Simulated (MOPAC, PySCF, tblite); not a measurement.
**Ladder of methods for the band gap of rock-salt KF**

Reference value: 10.9 eV (measured, temperature not stated, not corrected to a static lattice, our sources range from 10.80 to 10.90; as tabulated in Koller et al. (2013), arXiv:1304.4470).

| level (code) | value (eV) | cell (Å³/atom) | difference (eV) |
|---|---|---|---|
| AM1 semi-empirical Hartree-Fock (MOPAC) | 13.70 | 23.56 | +2.80 |
| GFN1-xTB (tblite) | 3.02 | 15.46 | -7.88 |
| PM7 semi-empirical Hartree-Fock (MOPAC) | 13.88 | 17.27 | +2.98 |
| Hartree–Fock (PySCF) | 17.55 ± 0.04 | 19.08 | +6.65 |
| G0W0@Hartree–Fock (PySCF) | 12.72 ± 0.1 | 19.08 | +1.82 |

Leaving aside AM1 semi-empirical Hartree-Fock (MOPAC) (doubt noted below), GFN1-xTB (doubt noted below), PM7 semi-empirical Hartree-Fock (MOPAC) (doubt noted below): Closest of the ranked levels: G0W0@Hartree–Fock (+1.82 eV). Among them Hartree–Fock (+6.65 eV) misses by most.

Computed values are for a static lattice; measured ones hold zero-point and thermal shifts unless a correction is named.  A ± on a computed value is a rough bar: the spread of its extrapolation, a floor set from checks against published values, or a statistical error. AM1 semi-empirical Hartree-Fock (MOPAC), GFN1-xTB, PM7 semi-empirical Hartree-Fock (MOPAC): the gap is the least found over supercells of several sizes and is not converged with size; the largest supercell alone gives 13.94, 3.94 and 14.80 eV, in this order. AM1 semi-empirical Hartree-Fock (MOPAC), GFN1-xTB, PM7 semi-empirical Hartree-Fock (MOPAC): the method was fitted mainly to molecules. AM1 semi-empirical Hartree-Fock (MOPAC), PM7 semi-empirical Hartree-Fock (MOPAC): gaps of these semi-empirical methods are Hartree–Fock-like level differences, and their formation enthalpies are fitted 298 K values. Values are at the level's own equilibrium cell; Hartree–Fock at the measured cell; G0W0@Hartree–Fock at the measured cell.

Differences are worked out from the printed values.
